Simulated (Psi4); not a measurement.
# CO (carbon monoxide): a chain of runs

Aim: a structure relaxation (r2SCAN-3c/def2-mTZVPP), then the harmonic vibrations, then the energy (CCSD(T)/cc-pVTZ) of CO (carbon monoxide). 

The results are computed with Psi4 1.11.

**What was measured.**

From NIST CCCBDB, for the gas: dipole moment 0.11 D.

How close the calculation comes is told below.

## (1) The system as given

CO: 2 atoms, total charge 0, spin state singlet. SMILES: `[C-]#[O+]`. The coordinates come from a PBE0-D4/def2-TZVP (4 decimals) relaxation. The run starts from this shape.

Bond lengths: C1–O2 1.123 Å.

## (2) A geometry optimisation at r2SCAN-3c/def2-mTZVPP (density fitting) (run 1)

File co.sdf:

```

     RDKit          3D

  2  1  0  0  0  0  0  0  0  0999 V2000
    0.4799   -0.1551    0.2472 C   0  0  0  0  0  0  0  0  0  0  0  0
   -0.4799    0.1551   -0.2472 O   0  0  0  0  0  0  0  0  0  0  0  0
  2  1  3  0
M  CHG  2   1  -1   2   1
M  END
$$$$
```

File calc.py:

```python
import psi4
from rdkit import Chem

psi4.set_memory('1600 MB')
psi4.set_num_threads(1)
psi4.set_output_file('psi4.out', False)

rd = Chem.SDMolSupplier('co.sdf', removeHs=False, sanitize=False)[0]
xyz = rd.GetConformer().GetPositions()
atoms = '\n'.join(f'{a.GetSymbol()} {x:.4f} {y:.4f} {z:.4f}' for a, (x, y, z) in zip(rd.GetAtoms(), xyz))
mol = psi4.geometry('0 1\n' + atoms + '')

psi4.set_options({
    'geom_maxiter': 60,
})

E, wfn = psi4.optimize("r2scan-3c", return_wfn=True)
print(f'r2scan-3c energy: {E:.10f} Eh')
mol.save_xyz_file('final.xyz', False)
```

On the command line:

```
$ python calc.py
```

psi4.out:

```text
[...]
  Running in c2v symmetry.
[...]
  Nuclear repulsion =   22.611783293223233
[...]
  Multiplicity = 1
[...]
  Nalpha       = 7
  Nbeta        = 7
[...]
    Number of basis functions: 43
[...]
   @DF-RKS iter   1:  -113.22562183346588   -3.98385e-01   1.74644e-02 ADIIS/DIIS
[...]
   @DF-RKS iter   7:  -113.29335542191500   -1.42109e-13   3.13052e-09 DIIS
[...]
  @DF-RKS Final Energy:  -113.29335542191500
   => Energetics <=
    Nuclear Repulsion Energy =             22.4733997798438310
    One-Electron Energy =                -198.2679407518236872
    Two-Electron Energy =                  76.3354026142704640
    DFT Exchange-Correlation Energy =     -13.8343480224908895
    Empirical Dispersion Energy =           0.0001309582852995
    VV10 Nonlocal Energy =                  0.0000000000000000
    Total Energy =                       -113.2933554219149954
[...]
 Multipole Moments:
 ------------------------------------------------------------------------------------
     Multipole            Electronic (a.u.)      Nuclear  (a.u.)        Total (a.u.)
 ------------------------------------------------------------------------------------
 L = 1.  Multiply by 2.5417464519 to convert [e a0] to [Debye]
 Dipole X            :          0.0000000            0.0000000            0.0000000
 Dipole Y            :          0.0000000            0.0000000            0.0000000
 Dipole Z            :         -0.0700440           -0.0023279           -0.0723719
 Magnitude           :                                                    0.0723719
[...]
  -Total Gradient:
     Atom            X                  Y                   Z
    ------   -----------------  -----------------  -----------------
       1        0.000000000000    -0.000000000000    -0.000268816220
       2        0.000000000000    -0.000000000000    -0.000127430587
[...]
```

On the terminal:

```text
Optimizer: Optimization complete!
r2scan-3c energy: -113.2933554219 Eh
```

Wall time 8.7 s (1 thread of Intel Xeon 6975P-C (Granite Rapids), shared host); peak memory 0.38 GiB.

The path in brief:

| step | energy from the first frame kept (eV) | largest force (eV/Å) |
| --- | --- | --- |
| 0 | 0.0000 | 0.8731 |
| 1 | -0.0029 | 0.1585 |
| 2 | -0.0030 | 0.0138 |

After the run. Bond lengths: C1–O2 1.130 Å.

## (3) Vibrational wavenumbers at r2SCAN-3c/def2-mTZVPP (density fitting) (run 2)

File job.inp:

```
memory 1600 MB

molecule {
  0 1
  C
  O 1 1.130247
  symmetry c1
}

set globals {
  t                          298.15
  rotational_symmetry_number 1
}

e = frequencies("r2scan-3c")
```

On the command line:

```
$ psi4 -n 1 job.inp job.out
```

job.out:

```text
[...]
  Running in c1 symmetry.
[...]
  Nuclear repulsion =   22.473411663255906
[...]
  Multiplicity = 1
[...]
  Nalpha       = 7
  Nbeta        = 7
[...]
    Number of basis functions: 43
[...]
   @DF-RKS iter   1:  -113.22657547720397   -4.08807e-01   1.03331e-02 ADIIS/DIIS
[...]
   @DF-RKS iter   9:  -113.29335259306369   -5.85487e-12   4.38518e-09 DIIS
[...]
    Orbital Energies [Eh]
    ---------------------
    Doubly Occupied:
       1A    -19.061819     2A    -10.152621     3A     -1.132418
       4A     -0.543692     5A     -0.448788     6A     -0.448788
       7A     -0.347669
[...]
  @DF-RKS Final Energy:  -113.29335259306369
   => Energetics <=
    Nuclear Repulsion Energy =             22.4935217163912355
    One-Electron Energy =                -198.3060625340893353
    Two-Electron Energy =                  76.3544828373799049
    DFT Exchange-Correlation Energy =     -13.8354249671337879
    Empirical Dispersion Energy =           0.0001303543882971
    VV10 Nonlocal Energy =                  0.0000000000000000
    Total Energy =                       -113.2933525930636876
[...]
  -Total Gradient:
     Atom            X                  Y                   Z
    ------   -----------------  -----------------  -----------------
       1       -0.000000000000     0.000000000000     0.002659099730
       2       -0.000000000000     0.000000000000    -0.002268835541
[...]
  ==> Harmonic Vibrational Analysis <==
[...]
  Freq [cm^-1]                2193.0204
[...]
  IR activ [km/mol]            70.1829
[...]
  Total E_0, Enthalpy at 0 [K]                                                         -113.28835935 [Eh]
[...]
  Total H, Enthalpy at  298.15 [K]                                                     -113.28505445 [Eh]
[...]
  Total G, Gibbs energy at  298.15 [K]                                                 -113.30748495 [Eh]
[...]
```

Run time: 16 s. Hardware: 1 thread of Intel Xeon 6975P-C (Granite Rapids), shared host; peak memory 0.35 GiB.

## (4) A single-point energy at CCSD(T)/cc-pVTZ (run 3)

File calc.dat:

```
memory 1.6 GB

molecule {
  0 1
  C      0.483277    -0.156191     0.248939
  O     -0.482433     0.155919    -0.248505
}

set {
  reference   rhf
  scf_type    pk
  freeze_core true
}

energy("ccsd(t)/cc-pVTZ")
```

On the command line:

```
$ psi4 -i calc.dat -o calc.out -n 1
```

calc.out:

```text
[...]
  Running in c2v symmetry.
[...]
  Nuclear repulsion =   22.473405432712855
[...]
  Multiplicity = 1
[...]
  Nalpha       = 7
  Nbeta        = 7
[...]
    Number of basis functions: 60
[...]
   @RHF iter   1:  -112.75515506892120   -8.66259e-01   8.18440e-03 ADIIS/DIIS
[...]
   @RHF iter   9:  -112.78010164615475   -8.81073e-13   4.58502e-09 DIIS
[...]
    Orbital Energies [Eh]
    ---------------------
    Doubly Occupied:
       1A1   -20.665955     2A1   -11.360528     3A1    -1.519896
       4A1    -0.803423     1B1    -0.638127     1B2    -0.638127
       5A1    -0.553831
[...]
  @RHF Final Energy:  -112.78010164615475
   => Energetics <=
    Nuclear Repulsion Energy =             22.4734054327128554
    One-Electron Energy =                -198.1472397828288194
    Two-Electron Energy =                  62.8937327039612057
    Total Energy =                       -112.7801016461547476
[...]
 Multipole Moments:
 ------------------------------------------------------------------------------------
     Multipole            Electronic (a.u.)      Nuclear  (a.u.)        Total (a.u.)
 ------------------------------------------------------------------------------------
 L = 1.  Multiply by 2.5417464519 to convert [e a0] to [Debye]
 Dipole X            :          0.0000000            0.0000000            0.0000000
 Dipole Y            :          0.0000000           -0.0000000           -0.0000000
 Dipole Z            :          0.1028336           -0.0023279            0.1005056
 Magnitude           :                                                    0.1005056
[...]
      * MP2 total energy                      = -113.135507481058355
[...]
      * CCSD total energy                     = -113.138543550275230
[...]
      * CCSD(T) total energy                  = -113.155513748259537
[...]
```

Run time: 3.3 s. Hardware: 1 thread of Intel Xeon 6975P-C (Granite Rapids), shared host; peak memory 0.24 GiB.

## (5) Outcome

| quantity | value |
| --- | --- |
| run 1, r2SCAN-3c/def2-mTZVPP: total energy at the end | -113.29336 Eh |
| run 1, r2SCAN-3c/def2-mTZVPP: dipole moment | 0.18 D |
| run 1, r2SCAN-3c/def2-mTZVPP: HOMO energy | -9.46 eV |
| run 1, r2SCAN-3c/def2-mTZVPP: LUMO energy | -1.68 eV |
| run 1, r2SCAN-3c/def2-mTZVPP: HOMO–LUMO gap | 7.79 eV |
| run 1, r2SCAN-3c/def2-mTZVPP: bond length | 1.130 Å |
| run 2, r2SCAN-3c/def2-mTZVPP: harmonic wavenumber | 2193 cm⁻¹ |
| run 2, r2SCAN-3c/def2-mTZVPP: zero-point energy | 13.1 kJ/mol |
| run 2, r2SCAN-3c/def2-mTZVPP: ideal-gas entropy at 298.15 K (symmetry number 1 as used) | 47.2 cal/(mol K) |
| run 3, CCSD(T)/cc-pVTZ: total energy | -113.15551 Eh |
| run 3, CCSD(T)/cc-pVTZ: HOMO energy (Hartree–Fock orbitals) | -15.07 eV |
| run 3, CCSD(T)/cc-pVTZ: LUMO energy (Hartree–Fock orbitals) | 3.75 eV |
| run 3, CCSD(T)/cc-pVTZ: HOMO–LUMO gap (Hartree–Fock orbitals) | 18.82 eV |
| run 3, CCSD(T)/cc-pVTZ: correlation energy (2 core orbitals frozen) | -375.4 mEh |
| run 3, CCSD(T)/cc-pVTZ: (T) correction | -16.97 mEh |
| run 3, CCSD(T)/cc-pVTZ: T1 diagnostic | 0.018 |

The optimisation (run 1, r2SCAN-3c/def2-mTZVPP) took 3 steps and changed the energy by -0.003 eV. At r2SCAN-3c/def2-mTZVPP: The measured dipole moment is 0.11 D (NIST CCCBDB); the computed value is 0.07 D (67 %) too high. The one mode (run 2, r2SCAN-3c/def2-mTZVPP) is real, so the shape is a minimum at this level. The triples (run 3, CCSD(T)/cc-pVTZ) make up 4.5 % of the correlation energy.
